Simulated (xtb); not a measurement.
xtb input (GFN2-xTB):

```bash
xtb mol.xyz --gfn 2 --sp --chrg 0 --uhf 1
```
mol.xyz:
```
3

Al    -0.00383302     0.77670458     0.02693831
Cl     1.82205043    -0.28761349    -0.02117671
Cl    -1.81911930    -0.30633707     0.00057682
```

Output:

```
-----------------------------------------------------------
     |                   =====================                   |
     |                           x T B                           |
     |                   =====================                   |
     |                         S. Grimme                         |
     |          Mulliken Center for Theoretical Chemistry        |
     |                    University of Bonn                     |
      -----------------------------------------------------------

   xtb is free software: you can redistribute it and/or modify it under
   the terms of the GNU Lesser General Public License as published by
   the Free Software Foundation, either version 3 of the License, or
   (at your option) any later version.

   xtb is distributed in the hope that it will be useful,
   but WITHOUT ANY WARRANTY; without even the implied warranty of
   MERCHANTABILITY or FITNESS FOR A PARTICULAR PURPOSE.  See the
   GNU Lesser General Public License for more details.

   Cite this work as:
   * C. Bannwarth, E. Caldeweyher, S. Ehlert, A. Hansen, P. Pracht,
     J. Seibert, S. Spicher, S. Grimme, WIREs Comput. Mol. Sci., 2020, 11,
     e01493. DOI: 10.1002/wcms.1493

   for GFN2-xTB:
   * C. Bannwarth, S. Ehlert and S. Grimme., J. Chem. Theory Comput., 2019,
     15, 1652-1671. DOI: 10.1021/acs.jctc.8b01176
   for GFN1-xTB:
   * S. Grimme, C. Bannwarth, P. Shushkov, J. Chem. Theory Comput., 2017,
     13, 1989-2009. DOI: 10.1021/acs.jctc.7b00118
   for GFN0-xTB:
   * P. Pracht, E. Caldeweyher, S. Ehlert, S. Grimme, ChemRxiv, 2019, preprint.
     DOI: 10.26434/chemrxiv.8326202.v1
   for GFN-FF:
   * S. Spicher and S. Grimme, Angew. Chem. Int. Ed., 2020, 59, 15665-15673.
     DOI: 10.1002/anie.202004239

   for ALPB and GBSA implicit solvation:
   * S. Ehlert, M. Stahn, S. Spicher, S. Grimme, J. Chem. Theory Comput.,
     2021, 17, 4250-4261. DOI: 10.1021/acs.jctc.1c00471

   for ddCOSMO and CPCM-X implicit solvation:
   * M. Stahn, S. Ehlert, S. Grimme, J. Phys. Chem. A,
     2023, XX, XXXX-XXXX. DOI: 10.1021/acs.jpca.3c04382

   for DFT-D4:
   * E. Caldeweyher, C. Bannwarth and S. Grimme, J. Chem. Phys., 2017,
     147, 034112. DOI: 10.1063/1.4993215
   * E. Caldeweyher, S. Ehlert, A. Hansen, H. Neugebauer, S. Spicher,
     C. Bannwarth and S. Grimme, J. Chem. Phys., 2019, 150, 154122.
     DOI: 10.1063/1.5090222
   * E. Caldeweyher, J.-M. Mewes, S. Ehlert and S. Grimme, Phys. Chem. Chem. Phys.
     2020, 22, 8499-8512. DOI: 10.1039/D0CP00502A

   for sTDA-xTB:
   * S. Grimme and C. Bannwarth, J. Chem. Phys., 2016, 145, 054103.
     DOI: 10.1063/1.4959605

   in the mass-spec context:
   * V. Asgeirsson, C. Bauer and S. Grimme, Chem. Sci., 2017, 8, 4879.
[...]
        13                         -0.1128407              -3.0706
        14                         -0.0665567              -1.8111
       ...                                ...                  ...
        27                          0.8767473              23.8575
      -------------------------------------------------------------
                  HL-Gap            0.1186379 Eh            3.2283 eV
             Fermi-level           -0.3411006 Eh           -9.2818 eV

 SCC (total)                   0 d,  0 h,  0 min,  0.008 sec
 SCC setup                      ...        0 min,  0.000 sec (  2.232%)
 Dispersion                     ...        0 min,  0.000 sec (  0.731%)
 classical contributions        ...        0 min,  0.000 sec (  0.363%)
 integral evaluation            ...        0 min,  0.001 sec ( 16.083%)
 iterations                     ...        0 min,  0.004 sec ( 58.133%)
 molecular gradient             ...        0 min,  0.002 sec ( 19.996%)
 printout                       ...        0 min,  0.000 sec (  2.113%)

         :::::::::::::::::::::::::::::::::::::::::::::::::::::
         ::                     SUMMARY                     ::
         :::::::::::::::::::::::::::::::::::::::::::::::::::::
         :: total energy             -10.252694444925 Eh    ::
         :: gradient norm              0.034234320287 Eh/a0 ::
         :: HOMO-LUMO gap              3.228302895967 eV    ::
         ::.................................................::
         :: SCC energy               -10.265684664014 Eh    ::
         :: -> isotropic ES            0.021894062268 Eh    ::
         :: -> anisotropic ES          0.001014075940 Eh    ::
         :: -> anisotropic XC         -0.003633587234 Eh    ::
         :: -> dispersion             -0.002010584208 Eh    ::
         :: repulsion energy           0.012990219089 Eh    ::
         :: add. restraining           0.000000000000 Eh    ::
         :: total charge              -0.000000000000 e     ::
         :::::::::::::::::::::::::::::::::::::::::::::::::::::

           -------------------------------------------------
          |                Property Printout                |
           -------------------------------------------------

    * Orbital Energies and Occupations

         #    Occupation            Energy/Eh            Energy/eV
      -------------------------------------------------------------
         1        2.0000           -1.0560746             -28.7373
         2        2.0000           -1.0552552             -28.7150
         3        2.0000           -0.5028205             -13.6824
         4        2.0000           -0.4568690             -12.4320
         5        2.0000           -0.4548618             -12.3774
         6        2.0000           -0.4536733             -12.3451
         7        2.0000           -0.4491106             -12.2209
         8        2.0000           -0.4404754             -11.9859
         9        1.0000           -0.3475216              -9.4565 (HOMO)
        10                         -0.2288837              -6.2282 (LUMO)
Note: The following floating-point exceptions are signalling: IEEE_UNDERFLOW_FLAG IEEE_DENORMAL
normal termination of xtb
        11                         -0.1922683              -5.2319
        12                         -0.1630282              -4.4362
        13                         -0.1128407              -3.0706
        14                         -0.0665567              -1.8111
        15                         -0.0601391              -1.6365
        16                          0.0117647               0.3201
        17                          0.0128913               0.3508
        18                          0.0166763               0.4538
        19                          0.0166911               0.4542
        20                          0.0177150               0.4820
       ...                                ...                  ...
        27                          0.8767473              23.8575
      -------------------------------------------------------------
                  HL-Gap            0.1186379 Eh            3.2283 eV
             Fermi-level           -0.3411006 Eh           -9.2818 eV

     #   Z          covCN         q      C6AA      α(0)
     1  13 Al       1.534     0.367   198.345    34.686
     2  17 Cl       0.767    -0.183   104.734    15.655
     3  17 Cl       0.767    -0.183   104.734    15.655

 Mol. C6AA /au·bohr⁶  :       1140.780769
 Mol. C8AA /au·bohr⁸  :      69593.263083
 Mol. α(0) /au        :         65.995796

Wiberg/Mayer (AO) data.
largest (>0.10) Wiberg bond orders for each atom

 ---------------------------------------------------------------------------
     #   Z sym  total        # sym  WBO       # sym  WBO       # sym  WBO
 ---------------------------------------------------------------------------
     1  13 Al   2.655 --     2 Cl   1.328     3 Cl   1.328
     2  17 Cl   1.394 --     1 Al   1.328
     3  17 Cl   1.394 --     1 Al   1.328
 ---------------------------------------------------------------------------

Topologies differ in total number of bonds
Writing topology from bond orders to xtbtopo.mol

molecular dipole:
                 x           y           z       tot (Debye)
 q only:       -0.004       0.744       0.026
   full:       -0.002       0.505       0.018       1.285
molecular quadrupole (traceless):
                xx          xy          yy          xz          yz          zz
 q only:       -4.679      -0.038       2.845       0.039       0.035       1.834
  q+dip:       -3.053      -0.028       2.483       0.021       0.067       0.570
   full:       -4.840      -0.037       2.284       0.044      -0.009       2.556

           -------------------------------------------------
          | TOTAL ENERGY              -10.252694444925 Eh   |
          | GRADIENT NORM               0.034234320287 Eh/α |
          | HOMO-LUMO GAP               3.228302895967 eV   |
           -------------------------------------------------

------------------------------------------------------------------------
------------------------------------------------------------------------
 total:
 SCF:
```
